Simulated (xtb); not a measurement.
xtb input (GFN2-xTB):

```bash
xtb mol.xyz --gfn 2 --ohess tight --chrg -1 --uhf 0
```
mol.xyz:
```
4

C      0.00925404     0.27964845    -0.24115953
Cl    -0.03733097     0.27142319     1.51753673
H      0.85362804    -0.22818424    -0.59050473
H     -0.87549336    -0.28983347    -0.64351053
```

Output:

```
-----------------------------------------------------------
     |                   =====================                   |
     |                           x T B                           |
     |                   =====================                   |
     |                         S. Grimme                         |
     |          Mulliken Center for Theoretical Chemistry        |
     |                    University of Bonn                     |
      -----------------------------------------------------------

   xtb is free software: you can redistribute it and/or modify it under
   the terms of the GNU Lesser General Public License as published by
   the Free Software Foundation, either version 3 of the License, or
   (at your option) any later version.

   xtb is distributed in the hope that it will be useful,
   but WITHOUT ANY WARRANTY; without even the implied warranty of
   MERCHANTABILITY or FITNESS FOR A PARTICULAR PURPOSE.  See the
   GNU Lesser General Public License for more details.

   Cite this work as:
   * C. Bannwarth, E. Caldeweyher, S. Ehlert, A. Hansen, P. Pracht,
     J. Seibert, S. Spicher, S. Grimme, WIREs Comput. Mol. Sci., 2020, 11,
     e01493. DOI: 10.1002/wcms.1493

   for GFN2-xTB:
   * C. Bannwarth, S. Ehlert and S. Grimme., J. Chem. Theory Comput., 2019,
     15, 1652-1671. DOI: 10.1021/acs.jctc.8b01176
   for GFN1-xTB:
   * S. Grimme, C. Bannwarth, P. Shushkov, J. Chem. Theory Comput., 2017,
     13, 1989-2009. DOI: 10.1021/acs.jctc.7b00118
   for GFN0-xTB:
   * P. Pracht, E. Caldeweyher, S. Ehlert, S. Grimme, ChemRxiv, 2019, preprint.
     DOI: 10.26434/chemrxiv.8326202.v1
   for GFN-FF:
   * S. Spicher and S. Grimme, Angew. Chem. Int. Ed., 2020, 59, 15665-15673.
     DOI: 10.1002/anie.202004239

   for ALPB and GBSA implicit solvation:
   * S. Ehlert, M. Stahn, S. Spicher, S. Grimme, J. Chem. Theory Comput.,
     2021, 17, 4250-4261. DOI: 10.1021/acs.jctc.1c00471

   for ddCOSMO and CPCM-X implicit solvation:
   * M. Stahn, S. Ehlert, S. Grimme, J. Phys. Chem. A,
     2023, XX, XXXX-XXXX. DOI: 10.1021/acs.jpca.3c04382

   for DFT-D4:
   * E. Caldeweyher, C. Bannwarth and S. Grimme, J. Chem. Phys., 2017,
     147, 034112. DOI: 10.1063/1.4993215
   * E. Caldeweyher, S. Ehlert, A. Hansen, H. Neugebauer, S. Spicher,
     C. Bannwarth and S. Grimme, J. Chem. Phys., 2019, 150, 154122.
     DOI: 10.1063/1.5090222
   * E. Caldeweyher, J.-M. Mewes, S. Ehlert and S. Grimme, Phys. Chem. Chem. Phys.
     2020, 22, 8499-8512. DOI: 10.1039/D0CP00502A

   for sTDA-xTB:
   * S. Grimme and C. Bannwarth, J. Chem. Phys., 2016, 145, 054103.
     DOI: 10.1063/1.4959605

   in the mass-spec context:
   * V. Asgeirsson, C. Bauer and S. Grimme, Chem. Sci., 2017, 8, 4879.
[...]
Molecule has the following symmetry elements: (sigma)
It seems to be the Cs point group
     2  17 Cl   0.772 --     1 C    0.767
     3   1 H    0.982 --     1 C    0.980
     4   1 H    0.982 --     1 C    0.980
 ---------------------------------------------------------------------------

Topologies differ in total number of bonds
Writing topology from bond orders to xtbtopo.mol

molecular dipole:
                 x           y           z       tot (Debye)
 q only:        0.047      -0.238      -1.093
   full:        0.065      -0.833      -1.311       3.951
molecular quadrupole (traceless):
                xx          xy          yy          xz          yz          zz
 q only:        1.813       0.011       2.498       0.167      -1.129      -4.312
  q+dip:        3.945       0.050       3.203       0.239      -0.289      -7.148
   full:        3.737       0.065       2.369       0.218      -0.275      -6.107

           -------------------------------------------------
          |                Geometry Summary                 |
           -------------------------------------------------

      molecular mass/u    :       49.4795550
   center of mass at/Å    :       -0.0347549       0.2485551       0.9990717
  moments of inertia/u·Å² :        0.2316217E+01   0.3743361E+02   0.3825446E+02
rotational constants/cm⁻¹ :        0.7278089E+01   0.4503341E+00   0.4406710E+00

           -------------------------------------------------
          |               Frequency Printout                |
           -------------------------------------------------
 projected vibrational frequencies (cm⁻¹)
eigval :       -0.00    -0.00     0.00     0.00     0.00     0.00
eigval :      542.22  1098.08  1140.32  1499.06  2561.80  2592.23
 reduced masses (amu)
   1:  2.50   2: 33.76   3: 34.23   4: 19.67   5: 11.52   6: 18.36   7: 18.09   8:  1.97
   9:  2.88  10:  1.99  11:  2.04  12:  1.42
 IR intensities (km·mol⁻¹)
   1:  6.39   2: 11.47   3: 12.63   4: 22.17   5: 17.64   6:  9.12   7:  1.69   8:  0.03
   9: 24.49  10: 55.89  11:393.39  12:148.64
 Raman intensities (Ä⁴*amu⁻¹)
   1:  0.00   2:  0.00   3:  0.00   4:  0.00   5:  0.00   6:  0.00   7:  0.00   8:  0.00
   9:  0.00  10:  0.00  11:  0.00  12:  0.00
 output can be read by thermo (or use thermo option).
 writing <g98.out> molden fake output.
 recommended (thermochemical) frequency scaling factor: 1.0
           -------------------------------------------------
          |             Thermodynamic Functions             |
           -------------------------------------------------

cs  symmetry found (for desy threshold:  0.10E+00) used in thermo

          ...................................................
          :                      SETUP                      :
          :.................................................:
          :  # frequencies                           6      :
          :  # imaginary freq.                       0      :
          :  linear?                             false      :
          :  only rotor calc.                    false      :
          :  symmetry                               cs      :
          :  rotational number                       1      :
          :  scaling factor                  1.0000000      :
          :  rotor cutoff                   50.0000000 cm⁻¹ :
          :  imag. cutoff                  -20.0000000 cm⁻¹ :
          :.................................................:

    mode    ω/cm⁻¹     T·S(HO)/kcal·mol⁻¹    T·S(FR)/kcal·mol⁻¹   T·S(vib)
   ------------------------------------------------------------------------
   ------------------------------------------------------------------------

   temp. (K)  partition function   enthalpy   heat capacity  entropy
                                   cal/mol     cal/K/mol   cal/K/mol   J/K/mol
 298.15  VIB   1.09                  154.441      1.763      0.688
         ROT  0.440E+04              888.752      2.981     19.652
         INT  0.479E+04             1043.193      4.744     20.341
         TR   0.337E+27             1481.254      4.968     37.604
         TOT                        2524.4469     9.7123    57.9444   242.4395
Note: The following floating-point exceptions are signalling: IEEE_UNDERFLOW_FLAG IEEE_DENORMAL
normal termination of xtb

       T/K    H(0)-H(T)+PV         H(T)/Eh          T*S/Eh         G(T)/Eh
   ------------------------------------------------------------------------
    298.15    0.402296E-02    0.255145E-01    0.275313E-01   -0.201674E-02
   ------------------------------------------------------------------------

         :::::::::::::::::::::::::::::::::::::::::::::::::::::
         ::                  THERMODYNAMIC                  ::
         :::::::::::::::::::::::::::::::::::::::::::::::::::::
         :: total free energy          -7.829535287052 Eh   ::
         ::.................................................::
         :: total energy               -7.827518551373 Eh   ::
         :: zero point energy           0.021491572994 Eh   ::
         :: G(RRHO) w/o ZPVE           -0.023508308673 Eh   ::
         :: G(RRHO) contrib.           -0.002016735679 Eh   ::
         :::::::::::::::::::::::::::::::::::::::::::::::::::::

optimized geometry written to: xtbopt.xyz

           -------------------------------------------------
          | TOTAL ENERGY               -7.827518551373 Eh   |
          | TOTAL ENTHALPY             -7.802004016173 Eh   |
          | TOTAL FREE ENERGY          -7.829535287052 Eh   |
          | GRADIENT NORM               0.000225272013 Eh/α |
          | HOMO-LUMO GAP               4.760657678261 eV   |
           -------------------------------------------------

------------------------------------------------------------------------
------------------------------------------------------------------------
 total:
 SCF:
 ANC optimizer:
 analytical hessian:
```
